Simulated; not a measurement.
# NH₂O (quartet): one geometry, many settings at distance O1–H3 along a hydrogen transfer = 1.063 Å

What do other methods and options give for NH₂O (quartet) at this geometry, and how long do they take?

Program: an electronic-structure code, Gaussian basis. Level of theory: the settings change from run to run. These are calculated values, not measurements.

6 further runs of the same task are left out: 6 that didn't finish.

### Step 1. The geometry

The geometry derives from fragments relaxed apart (PBE0/def2-TZVP) and kept rigid, so it is no stationary point. A hydrogen atom is moved between rigid fragments.

4 atoms, charge 0, spin multiplicity 4.

Atoms are counted from 1 here; the program's logs count them from 0.

Bond lengths: O1–H2 0.960 Å, O1–H3 1.063 Å, H3–N4 1.178 Å. Angles: H2–O1–H3 105.1°, O1–H3–N4 180.0°.

### Step 2. MP2 on ROHF/cc-pVDZ

in.yaml reads:

```yaml
crystal:
  periodic: [false, false, false]
  atoms:
    - {symbol: O, position_ang: [-1.005846, -0.029165, 0.000000]}
    - {symbol: H, position_ang: [-1.255155, 0.897410, 0.000000]}
    - {symbol: H, position_ang: [0.057154, -0.029165, 0.000000]}
    - {symbol: N, position_ang: [1.235154, -0.029165, 0.000000]}
basis:
  gaussian: {orbitals: cc-pVDZ, fitting: {mean_field: def2-universal-jkfit}, point_charges: [{charge: 1.00, position_ang: [4.386, 0.517, -0.736]}]}
magnetization: {spin_polarized: false, initial_magnetization: 3}
correlation: {method: mp2, electrons: valence}
```

Command:

```
> dft run in.yaml --threads 1 --pin off --events-out ev --progress --plain --max-ram 2393MiB
```

Output:

```text
Functional definition: HF
  name "HF"
  cite "Fock, Z. Phys. 61, 126 (1930) doi:10.1007/BF01340294"
  parent pbe
  exchange = exact_x
  correlation = 0
190 factors; integrals over basis functions are off by at most 2.0e-1 eV
mean field evaluation 1: about -3544.3212 eV, gradient 2.9e1 eV
mean field evaluation 2: about -3544.7283 eV, gradient 2.6e1 eV
mean field evaluation 4: about -3546.5079 eV, gradient 1.2e0 eV
mean field evaluation 8: about -3546.5408 eV, gradient 3.2e-3 eV
mean field evaluation 16: about -3545.2359 eV, gradient 2.5e0 eV
mean field -3546.54080842 eV, -130.3329707776 hartree, gradient 2.2e-6 eV, S^2 3.750000; 2 other end points of the search recorded, 0 dependent functions left out
mean field evaluation 32: about -3546.7711 eV, gradient 1.9e0 eV
2 core orbitals not correlated: weight in the atoms' cores, before any rotation towards them, 1.000 or more for the frozen orbitals, at most 0.000 for the correlated occupied ones
reference -3546.54080842 eV, -130.3329707776 hartree; 8, 5 occupied and 28, 31 virtual orbitals, 190 factors
second order -8.08641173 eV of doubles, -0.17639232 eV of singles
Total energy: -3554.80361247 eV, -130.6366232257 hartree
```

Run time: 0.45 s. Hardware: 1 thread of Intel Xeon Platinum 8259CL at 2.50GHz, shared host.

### Step 3. HF/6-31G*

in.yaml reads:

```yaml
crystal:
  periodic: [false, false, false]
  atoms:
    - {symbol: O, position_ang: [-1.005846, -0.029165, 0.000000]}
    - {symbol: H, position_ang: [-1.255155, 0.897410, 0.000000]}
    - {symbol: H, position_ang: [0.057154, -0.029165, 0.000000]}
    - {symbol: N, position_ang: [1.235154, -0.029165, 0.000000]}
basis:
  gaussian: {orbitals: "6-31G*"}
magnetization: {spin_polarized: true, initial_magnetization: 3}
hamiltonian: {xc: hf}
accuracy: high
output: {orbitals: {seedname: orbitals}}
```

Same command.

Output:

```text
Functional definition: HF
  name "HF"
  cite "Fock, Z. Phys. 61, 126 (1930) doi:10.1007/BF01340294"
  parent pbe
  exchange = exact_x
  correlation = 0
614 factors; integrals over basis functions are off by at most 2.9e-9 eV
mean field evaluation 1: about -3544.1028 eV, gradient 2.1e1 eV
mean field evaluation 2: about -3544.1228 eV, gradient 2.2e1 eV
mean field evaluation 4: about -3546.1983 eV, gradient 2.7e0 eV
mean field evaluation 8: about -3546.2769 eV, gradient 1.4e-1 eV
mean field evaluation 16: about -3546.2774 eV, gradient 3.5e-8 eV
mean field -3546.27736496 eV, -130.3232894090 hartree, gradient 3.5e-8 eV, S^2 3.774135; 0 other end points of the search recorded, 0 dependent functions left out
reference -3546.27736496 eV, -130.3232894090 hartree; 10, 7 occupied and 24, 27 virtual orbitals, 614 factors
Total energy: -3546.27736496 eV, -130.3232894090 hartree
```

Wall time 0.63 s (1 thread of Intel Xeon Platinum 8259CL at 2.50GHz, shared host).

From the report: ⟨S²⟩ of the determinant 3.774 (pure quartet: 3.75).

### Step 4. MRCISD+Q(relaxed)(3,4)/6-31G

in.yaml reads:

```yaml
crystal:
  periodic: [false, false, false]
  atoms:
    - {symbol: O, position_ang: [-1.005846, -0.029165, 0.000000]}
    - {symbol: H, position_ang: [-1.255155, 0.897410, 0.000000]}
    - {symbol: H, position_ang: [0.057154, -0.029165, 0.000000]}
    - {symbol: N, position_ang: [1.235154, -0.029165, 0.000000]}
basis:
  gaussian: {orbitals: 6-31G}
magnetization: {spin_polarized: false, initial_magnetization: 3}
correlation: {method: fic_mrcisd_q_relaxed, electrons: valence, active_space: {window: {electrons: 3, orbitals: 4}}}
scf: {lower_state_search: full}
```

The command is unchanged.

Output (excerpt; [...] marks lines left out):

```text
Functional definition: HF
  name "HF"
  cite "Fock, Z. Phys. 61, 126 (1930) doi:10.1007/BF01340294"
  parent pbe
[...]
271 factors; integrals over basis functions are off by at most 3.1e-4 eV
[...]
mean field -3545.26810715 eV, -130.2861998689 hartree, gradient 2.6e-6 eV, S^2 3.750000; 6 other end points of the search recorded, 0 dependent functions left out
reference -3545.26810715 eV, -130.2861998689 hartree; 10, 7 occupied and 12, 15 virtual orbitals, 271 factors
state -3545.26810715 eV, -130.2861998689 hartree
contracted CI cycle   1: correlation 0.00000000 eV, 0.0000000000 hartree, residual 2.08e1 eV
contracted CI cycle   2: correlation -4.60020694 eV, -0.1690544870 hartree, residual 3.62e0 eV
contracted CI cycle   3: correlation -4.81936553 eV, -0.1771084165 hartree, residual 1.18e0 eV
contracted CI cycle   4: correlation -4.84291737 eV, -0.1779739308 hartree, residual 4.37e-1 eV
contracted CI cycle   5: correlation -4.84842081 eV, -0.1781761785 hartree, residual 2.31e-1 eV
contracted CI cycle   6: correlation -4.84942657 eV, -0.1782131394 hartree, residual 9.73e-2 eV
contracted CI cycle   7: correlation -4.84960050 eV, -0.1782195310 hartree, residual 3.22e-2 eV
contracted CI cycle   8: correlation -4.84961887 eV, -0.1782202064 hartree, residual 1.18e-2 eV
contracted CI cycle   9: correlation -4.84962176 eV, -0.1782203126 hartree, residual 4.94e-3 eV
contracted CI cycle  10: correlation -4.84962233 eV, -0.1782203333 hartree, residual 2.16e-3 eV
contracted CI cycle  11: correlation -4.84962244 eV, -0.1782203374 hartree, residual 9.97e-4 eV
state -3545.26810715 eV, -130.2861998689 hartree; corrected -3550.46068168 eV, -130.4770234630 hartree
WARN: 1 active orbitals are nearly empty or full. The corrections depend on them more than the energy does, and are more stable in an active space without them
Total energy: -3550.46068168 eV, -130.4770234630 hartree
```

Wall time 1.5 s (1 thread of Intel Xeon Platinum 8259CL at 2.50GHz, shared host).

From the report: 3 determinants; active occupations 1.00, 1.00, 1.00, 0.00. The report marks this result as in doubt.

### Step 5. NEVPT2(11,7)/6-31G*

in.yaml reads:

```yaml
crystal:
  periodic: [false, false, false]
  atoms:
    - {symbol: O, position_ang: [-1.005846, -0.029165, 0.000000]}
    - {symbol: H, position_ang: [-1.255155, 0.897410, 0.000000]}
    - {symbol: H, position_ang: [0.057154, -0.029165, 0.000000]}
    - {symbol: N, position_ang: [1.235154, -0.029165, 0.000000]}
basis:
  gaussian: {orbitals: "6-31G*"}
magnetization: {spin_polarized: false, initial_magnetization: 3}
correlation: {method: sc_nevpt2, electrons: valence, active_space: {window: {electrons: 11, orbitals: 7}, states: [{multiplicity: 4, weights: [0.5, 1, 1, 1]}], root: 0}}
output: {forces: true}
```

Same command.

Output (excerpt; [...] marks lines left out):

```text
Functional definition: HF
  name "HF"
  cite "Fock, Z. Phys. 61, 126 (1930) doi:10.1007/BF01340294"
  parent pbe
[...]
553 factors; integrals over basis functions are off by at most 2.5e-7 eV
[...]
mean field -3546.01745892 eV, -130.3137380382 hartree, gradient 1.9e-6 eV, S^2 3.750000; 0 other end points of the search recorded, 0 dependent functions left out
reference -3546.01745892 eV, -130.3137380382 hartree; 10, 7 occupied and 24, 27 virtual orbitals, 553 factors
state -3544.38334525 eV, -130.2536854686 hartree
state -3543.32577597 eV, -130.2148205143 hartree
state -3541.65044387 eV, -130.1532531952 hartree
state -3541.61737136 eV, -130.1520378030 hartree
state -3544.38334525 eV, -130.2536854686 hartree; corrected -3552.52125346 eV, -130.5527480791 hartree
state -3543.32577597 eV, -130.2148205143 hartree; corrected -3549.69319044 eV, -130.4488186803 hartree
state -3541.65044387 eV, -130.1532531952 hartree; corrected -3548.09983112 eV, -130.3902638052 hartree
state -3541.61737136 eV, -130.1520378030 hartree; corrected -3548.06269335 eV, -130.3888990175 hartree
WARN: 1 active orbitals are nearly empty or full. The corrections depend on them more than the energy does, and are more stable in an active space without them
[...]
Total energy: -3552.52125346 eV, -130.5527480791 hartree
Atom 0 at    -1.005846    -0.029165     0.000000 Å, force     1.431031    -0.844720     0.000000 eV/Å
Atom 1 at    -1.255155     0.897410     0.000000 Å, force     0.209411     0.581381     0.000000 eV/Å
Atom 2 at     0.057154    -0.029165     0.000000 Å, force    -5.204143     0.213213     0.000000 eV/Å
Atom 3 at     1.235154    -0.029165     0.000000 Å, force     3.563701     0.050127    -0.000000 eV/Å
Dipole moment:     0.302280     0.360488     0.000000 e Å
```

It took 1.7 s on 1 thread of Intel Xeon Platinum 8259CL at 2.50GHz, shared host.

From the report: 20 determinants; active occupations (of the averaged states) 2.00, 2.00, 1.93, 1.36, 1.29, 1.27, 1.15. The report marks this result as in doubt.

### Step 6. CCSD(T) on ROHF/def2-mTZVP

in.yaml reads:

```yaml
crystal:
  periodic: [false, false, false]
  atoms:
    - {symbol: O, position_ang: [-1.005846, -0.029165, 0.000000]}
    - {symbol: H, position_ang: [-1.255155, 0.897410, 0.000000]}
    - {symbol: H, position_ang: [0.057154, -0.029165, 0.000000]}
    - {symbol: N, position_ang: [1.235154, -0.029165, 0.000000]}
basis:
  gaussian: {orbitals: def2-mTZVP}
magnetization: {spin_polarized: false, initial_magnetization: 3}
correlation: {method: ccsd_t, electrons: outside_noble_gas, diis_vectors: 12}
```

The command is unchanged.

Output (excerpt; [...] marks lines left out):

```text
Functional definition: HF
  name "HF"
  cite "Fock, Z. Phys. 61, 126 (1930) doi:10.1007/BF01340294"
  parent pbe
[...]
437 factors; integrals over basis functions are off by at most 1.2e-3 eV
[...]
mean field -3547.58157979 eV, -130.3712184201 hartree, gradient 4.9e-6 eV, S^2 3.750000; 2 other end points of the search recorded, 0 dependent functions left out
[...]
determinant -3547.58157979 eV, -130.3712184201 hartree, with singles and doubles -3556.70677568 eV, -130.7065631838 hartree
determinant -3544.97577402 eV, -130.2754568244 hartree, with singles and doubles -3553.49643301 eV, -130.5885852666 hartree
2 core orbitals not correlated: weight in the atoms' cores, before any rotation towards them, 1.000 or more for the frozen orbitals, at most 0.000 for the correlated occupied ones
reference -3547.58157979 eV, -130.3712184201 hartree; 8, 5 occupied and 39, 42 virtual orbitals, 437 factors
second order -8.38823570 eV of doubles, -0.12745146 eV of singles
cycle   1  -9.12624615 eV  change   -1.1e-3 eV  update   1.7e-3
[...]
cycle   7  -9.12724159 eV  change   -9.5e-6 eV  update   1.0e-5
perturbative correction -0.23620380 eV, -0.0086803294 hartree
Total energy: -3556.94502517 eV, -130.7153186912 hartree
```

It took 4.8 s on 1 thread of Intel Xeon Platinum 8259CL at 2.50GHz, shared host.

From the report: correlation -9.3634 eV; T1 0.030; largest double amplitude 0.05.

### Step 7. CISD/cc-pVDZ

in.yaml: that of step 6 with these lines changed.

```diff
@@ -8,4 +8,4 @@
 basis:
-  gaussian: {orbitals: def2-mTZVP}
+  gaussian: {orbitals: cc-pVDZ, point_charges: [{charge: 1.00, position_ang: [4.441, -0.505, 0.691]}]}
 magnetization: {spin_polarized: false, initial_magnetization: 3}
-correlation: {method: ccsd_t, electrons: outside_noble_gas, diis_vectors: 12}
+correlation: {active_space: {ras: {orbitals: [5, 3, 28], electrons: 13, max_holes: 2, max_particles: 2}, fixed_orbitals: true}}
```

Same command.

Output:

```text
Functional definition: HF
  name "HF"
  cite "Fock, Z. Phys. 61, 126 (1930) doi:10.1007/BF01340294"
  parent pbe
  exchange = exact_x
  correlation = 0
354 factors; integrals over basis functions are off by at most 1.4e-3 eV
mean field evaluation 1: about -3544.3208 eV, gradient 2.9e1 eV
mean field evaluation 2: about -3544.3381 eV, gradient 2.9e1 eV
mean field evaluation 4: about -3546.4343 eV, gradient 4.3e0 eV
mean field evaluation 8: about -3546.5528 eV, gradient 8.5e-1 eV
mean field evaluation 16: about -3546.5648 eV, gradient 2.3e-6 eV
mean field evaluation 32: about -3546.5621 eV, gradient 4.1e-1 eV
mean field -3546.56475525 eV, -130.3338508075 hartree, gradient 2.6e-6 eV, S^2 3.750000; 2 other end points of the search recorded, 0 dependent functions left out
reference -3546.56475525 eV, -130.3338508075 hartree; 10, 7 occupied and 28, 31 virtual orbitals, 354 factors
state -3554.90962350 eV, -130.6405190593 hartree
Total energy: -3554.90962350 eV, -130.6405190593 hartree
```

Run time: 12 s. Hardware: 1 thread of Intel Xeon Platinum 8259CL at 2.50GHz, shared host.

From the report: 259,494 determinants.

### Step 8. CCSDT on ROHF/cc-pVDZ

in.yaml reads:

```yaml
crystal:
  periodic: [false, false, false]
  atoms:
    - {symbol: O, position_ang: [-1.005846, -0.029165, 0.000000]}
    - {symbol: H, position_ang: [-1.255155, 0.897410, 0.000000]}
    - {symbol: H, position_ang: [0.057154, -0.029165, 0.000000]}
    - {symbol: N, position_ang: [1.235154, -0.029165, 0.000000]}
basis:
  gaussian: {orbitals: cc-pVDZ}
magnetization: {spin_polarized: false, initial_magnetization: 3}
correlation: {method: ccsdt, electrons: valence}
scf: {omitted_lower_state_checks: [cluster_reference]}
```

The command is unchanged.

Output (excerpt; [...] marks lines left out):

```text
Functional definition: HF
  name "HF"
  cite "Fock, Z. Phys. 61, 126 (1930) doi:10.1007/BF01340294"
  parent pbe
[...]
647 factors; integrals over basis functions are off by at most 2.4e-7 eV
[...]
mean field -3546.66729941 eV, -130.3376192358 hartree, gradient 1.7e-6 eV, S^2 3.750000; 2 other end points of the search recorded, 0 dependent functions left out
2 core orbitals not correlated: weight in the atoms' cores, before any rotation towards them, 1.000 or more for the frozen orbitals, at most 0.000 for the correlated occupied ones
reference -3546.66729941 eV, -130.3376192358 hartree; 8, 5 occupied and 28, 31 virtual orbitals, 647 factors
second order -7.98333102 eV of doubles, -0.12576482 eV of singles
cycle   1  -8.50008623 eV  change   -3.9e-1 eV  update   7.4e-2
[...]
cycle  19  -8.98781999 eV  change    2.6e-7 eV  update   7.2e-7
Total energy: -3555.65511939 eV, -130.6679155281 hartree
Checks for a lower state left out: cluster_reference
```

Run time: 13 s. Hardware: 1 thread of Intel Xeon Platinum 8259CL at 2.50GHz, shared host; peak memory 0.25 GiB.

From the report: correlation -8.9878 eV; T1 0.029; largest double amplitude 0.05.

### Step 9. CISD/6-31++G**

in.yaml: that of step 8 with these lines changed.

```diff
@@ -8,5 +8,4 @@
 basis:
-  gaussian: {orbitals: cc-pVDZ}
+  gaussian: {orbitals: "6-31++G**"}
 magnetization: {spin_polarized: false, initial_magnetization: 3}
-correlation: {method: ccsdt, electrons: valence}
-scf: {omitted_lower_state_checks: [cluster_reference]}
+correlation: {active_space: {ras: {orbitals: [5, 3, 40], electrons: 13, max_holes: 2, max_particles: 2}, fixed_orbitals: true}}
```

Same command.

Output:

```text
Functional definition: HF
  name "HF"
  cite "Fock, Z. Phys. 61, 126 (1930) doi:10.1007/BF01340294"
  parent pbe
  exchange = exact_x
  correlation = 0
455 factors; integrals over basis functions are off by at most 1.3e-3 eV
mean field evaluation 1: about -3543.5019 eV, gradient 3.4e1 eV
mean field evaluation 2: about -3543.5106 eV, gradient 3.4e1 eV
mean field evaluation 4: about -3546.3821 eV, gradient 7.0e0 eV
mean field evaluation 8: about -3546.6166 eV, gradient 9.7e-1 eV
mean field evaluation 16: about -3546.6244 eV, gradient 2.2e-6 eV
mean field evaluation 32: about -3546.6058 eV, gradient 3.3e-1 eV
mean field -3546.62439244 eV, -130.3360424338 hartree, gradient 2.6e-6 eV, S^2 3.750000; 2 other end points of the search recorded, 0 dependent functions left out
reference -3546.62439244 eV, -130.3360424338 hartree; 10, 7 occupied and 40, 43 virtual orbitals, 455 factors
state -3554.85948256 eV, -130.6386764138 hartree
Total energy: -3554.85948256 eV, -130.6386764138 hartree
```

Run time: 36 s. Hardware: 1 thread of Intel Xeon Platinum 8259CL at 2.50GHz, shared host.

From the report: 268,554 determinants.

### Step 10. All runs side by side

Where basis and cores are those of an earlier UCCSDT(Q)/cc-pVDZ run (-3555.6763 eV), and the state is the same kind, the miss against it is given. † marks a result that the program doubts.

| level | correlated | functions | energy (eV) | from UCCSDT(Q) (meV) | time |
| --- | --- | --- | --- | --- | --- |
| MP2 on ROHF/cc-pVDZ (beside a point charge) | valence | 38 | -3554.8036 |  | 0.45 s |
| HF/6-31G* |  | 34 | -3546.2774 |  | 0.63 s |
| MRCISD+Q(relaxed)(3,4)/6-31G † | valence | 22 | -3550.4607 |  | 1.5 s |
| NEVPT2(11,7)/6-31G* (lowest root of an average) † | valence | 34 | -3552.5213 |  | 1.7 s |
| CCSD(T) on ROHF/def2-mTZVP | outside noble gas | 49 | -3556.9450 |  | 4.8 s |
| CISD/cc-pVDZ (beside a point charge) | outside noble gas | 38 | -3554.9096 |  | 12 s |
| CCSDT on ROHF/cc-pVDZ | valence | 38 | -3555.6551 | 21.2 | 13 s |
| CISD/6-31++G** | valence | 50 | -3554.8595 |  | 36 s |

### Step 11. Outcome

```
quantity                                                value
    runs                                                    8
quickest  MP2 on ROHF/cc-pVDZ (beside a point charge), 0.45 s
 slowest                                 CISD/6-31++G**, 36 s
```

**Reading.** Total energies in different bases, with other cores or another treatment of relativity can't be set against each other. CISD/6-31++G** took 80 times as long as MP2 on ROHF/cc-pVDZ (beside a point charge); the jobs differ in more than the method.
